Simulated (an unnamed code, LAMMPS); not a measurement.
## Ladder of methods for the vacancy formation energy of fcc Cu

Reference value: 1.35 ± 0.07 eV (measured, midpoint of the printed range, monovacancy, our sources range from 1.05 to 1.35; as tabulated in Mehl and Papaconstantopoulos (1996), arXiv:mtrl-th/9602003).

```csv
level (code),value (eV),difference (eV)
EAM Cu_u6.eam (LAMMPS),1.33,-0.020
Morse jacobson2022 (LAMMPS),3.16,+1.81
SNAP Cu_Zuo_JPCA2020.quadratic.snap (LAMMPS),1.15,-0.20
PBE (unnamed code),1.10,-0.25
HSE06 (unnamed code),1.09,-0.26
```

Leaving aside HSE06 (doubt noted below): The levels aren't ranked against this reference (sources at odds).

Sites in the supercell: EAM Cu_u6.eam 256, Morse jacobson2022 256, SNAP Cu_Zuo_JPCA2020.quadratic.snap 256, PBE 108, HSE06 108. HSE06: the k mesh is coarse. HSE06: exact exchange on metals is sensitive to the k mesh and can open a false gap. Each level is taken at its own relaxed cell. The unnamed code's density-functional and Hartree–Fock values are scalar-relativistic unless marked +SOC, with PAW data made under PBE.

Empirical potentials (EAM Cu_u6.eam, Morse jacobson2022) are fitted to chosen data: where that held the value shown, agreement is built in, and what lay outside the fit can be far off. Machine-learned potentials (SNAP Cu_Zuo_JPCA2020.quadratic.snap) are trained on DFT data: a solid inside that data is no test of them.

Differences are worked out from the printed values.

The unnamed code is an electronic-structure program.
